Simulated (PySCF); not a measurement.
# C2H5F (SMILES CCF) at wB97M-V/aug-cc-pVDZ

What is the vertical electron affinity of C2H5F at wB97M-V/aug-cc-pVDZ? The job is set up through a Python script.

Program for the calculation: PySCF 2.14.0.

1 further run of the same task is left out (set aside as unsound or not needed). Runs told in other sessions of the task aren't counted.

**Measured values to compare with.**

From NIST CCCBDB, for the gas: dipole moment 1.96 D.

The runs below are set against these values where they give the same quantity.

## 1. Starting point

C2H5F: 8 atoms, total charge 0, spin state singlet. As SMILES, `CCF`. Geometry: relaxed at PBE0-D4/def2-TZVP.

Bond lengths: C1–C2 1.504 Å, C2–F3 1.386 Å, C1–H4 1.093 Å, C1–H5 1.092 Å, C1–H6 1.091 Å, C2–H7 1.094 Å, C2–H8 1.094 Å. Some angles: C1–C2–F3 110.1°, C1–C2–H7 111.6°, C1–C2–H8 111.6°, F3–C2–H7 107.4°, F3–C2–H8 107.4°, C2–C1–H4 109.9°, C2–C1–H5 110.8°, C2–C1–H6 110.8°, H7–C2–H8 108.6°, H4–C1–H5 108.4°.

## 2. The energy at wB97M-V/aug-cc-pVDZ

Contents of input.py:

```python
# CCF
from pyscf import gto, dft

system = gto.M(
    atom='''
C     -0.815795     1.071286    -0.500022
C      0.715072    -1.132135     0.435582
F      3.143181    -0.352245     1.032735
H     -2.728576     0.448621    -0.968674
H      0.035149     1.886892    -2.192838
H     -0.945430     2.537902     0.944485
H      0.876833    -2.610657    -1.001177
H     -0.106392    -1.957756     2.144461
''',
    basis='aug-cc-pvdz',
    max_memory=1860,
    spin=0,
    unit='bohr',
    charge=0,
    verbose=3,
)

mf = dft.RKS(system, xc='wb97m-v')
mf.grids.level = 5
mf.conv_tol = 1e-10
mf.nlcgrids.level = 1
mf.kernel()
if not mf.converged:
    mf = mf.newton().run(mf.mo_coeff, mf.mo_occ)

energy = mf.e_tot
print('E(%s) = %.9f' % ('WB97M-V', energy))
```

Launch:

```console
$ OMP_NUM_THREADS=1 python input.py
```

The log of the run:

```text
converged SCF energy = -179.001607953877
E(WB97M-V) = -179.001607954
```

Run time: 84 s. Hardware: 1 thread of Arm Neoverse V2, shared host; peak memory 0.66 GiB.

## 3. The doublet anion at the same level

Contents of geometry.xyz:

```xyz
8

C     -0.431700     0.566900    -0.264600
C      0.378400    -0.599100     0.230500
F      1.663300    -0.186400     0.546500
H     -1.443900     0.237400    -0.512600
H      0.018600     0.998500    -1.160400
H     -0.500300     1.343000     0.499800
H      0.464000    -1.381500    -0.529800
H     -0.056300    -1.036000     1.134800
```

Contents of job.py:

```python
from pyscf import gto, dft

mol = gto.Mole()
mol.atom = 'geometry.xyz'
mol.spin = 1
mol.basis = 'aug-cc-pvdz'
mol.max_memory = 1860
mol.charge = -1
mol.verbose = 4
mol.build()

calc0 = dft.UKS(mol)
calc0.xc = 'wb97m-v'
calc0.grids.level = 5
calc0.nlcgrids.level = 1
calc0.conv_tol = 1e-10
calc0.kernel()
if not calc0.converged:
    calc0 = calc0.newton().run(calc0.mo_coeff, calc0.mo_occ)

e_final = calc0.e_tot
print('E(%s) = %.9f' % ('WB97M-V', e_final))
```

Launch:

```console
$ OMP_NUM_THREADS=1 python job.py
```

The log of the run:

```text
PySCF version 2.14.0

[INPUT] num. atoms = 8
[INPUT] num. electrons = 27
[INPUT] charge = -1
[INPUT] spin (= nelec alpha-beta = 2S) = 1
[INPUT] symmetry False subgroup None
[INPUT] Mole.unit = angstrom
[INPUT] Symbol           X                Y                Z      unit          X                Y                Z       unit  Magmom
[INPUT]  1 C     -0.431700000000   0.566900000000  -0.264600000000 AA   -0.815794767975   1.071285740016  -0.500021532560 Bohr   0.0
[INPUT]  2 C      0.378400000000  -0.599100000000   0.230500000000 AA    0.715072365535  -1.132134921227   0.435581871712 Bohr   0.0
[INPUT]  3 F      1.663300000000  -0.186400000000   0.546500000000 AA    3.143181462989  -0.352244949619   1.032735327075 Bohr   0.0
[INPUT]  4 H     -1.443900000000   0.237400000000  -0.512600000000 AA   -2.728575551259   0.448620981972  -0.968673611452 Bohr   0.0
[INPUT]  5 H      0.018600000000   0.998500000000  -1.160400000000 AA    0.035148905917   1.886891535378  -2.192838194945 Bohr   0.0
[INPUT]  6 H     -0.500300000000   1.343000000000   0.499800000000 AA   -0.945429980120   2.537902185291   0.944485117058 Bohr   0.0
[INPUT]  7 H      0.464000000000  -1.381500000000  -0.529800000000 AA    0.876832921798  -2.610656641087  -1.001176900795 Bohr   0.0
[INPUT]  8 H     -0.056300000000  -1.036000000000   1.134800000000 AA   -0.106391580813  -1.957756265049   2.144461206156 Bohr   0.0

nuclear repulsion = 79.4159691566284
number of shells = 49
number of NR pGTOs = 160
number of NR cGTOs = 114
basis = aug-cc-pvdz
ecp = {}

******** <class 'pyscf.dft.uks.UKS'> ********
method = UKS
initial guess = minao
damping factor = 0
level_shift factor = 0
DIIS = <class 'pyscf.scf.diis.CDIIS'>
diis_start_cycle = 1
diis_space = 8
diis_damp = 0
SCF conv_tol = 1e-10
SCF conv_tol_grad = None
SCF max_cycles = 50
direct_scf = True
direct_scf_tol = 1e-13
number electrons alpha = 14  beta = 13
[... 29 lines left out ...]
WARN: HOMO 0.00865715158679148 >= LUMO 0.00865715158679237
[... 66 lines left out ...]
converged SCF energy = -178.968977755616  <S^2> = 0.75064155  2S+1 = 2.0006414
E(WB97M-V) = -178.968977756
```

It took 3.2 min on 1 thread of Arm Neoverse V2, shared host; peak memory 0.68 GiB.

## 4. What came out

At wB97M-V/aug-cc-pVDZ:

```
                                         quantity          value
                      singlet C2H5F: total energy  -179.00161 Eh
                     singlet C2H5F: dipole moment         1.94 D
                       singlet C2H5F: HOMO energy      -11.80 eV
                       singlet C2H5F: LUMO energy        0.45 eV
                     singlet C2H5F: HOMO–LUMO gap       12.25 eV
                      doublet anion: total energy  -178.96898 Eh
doublet anion: HOMO energy (highest over α and β)        1.13 eV
 doublet anion: LUMO energy (lowest over α and β)        3.06 eV
                              doublet anion: ⟨S²⟩          0.751
vertical electron affinity (to the doublet anion)      -0.888 eV
```

In words: The anion lies 0.89 eV (20.5 kcal/mol) above the neutral: the electron isn't bound at this level, and such a value depends on the basis. At wB97M-V/aug-cc-pVDZ: The measured dipole moment is 1.96 D (NIST CCCBDB); the computed value is 0.02 D (0.8 %) too low. Mulliken charges (doublet anion) run from -0.86 on H7 to +2.10 on C2; in a basis this large or diffuse they mean little. The HOMO (doublet anion) lies at positive energy, 1.13 eV, from the functional's self-interaction, a short basis or an electron that isn't bound; only total energies against the neutral tell.
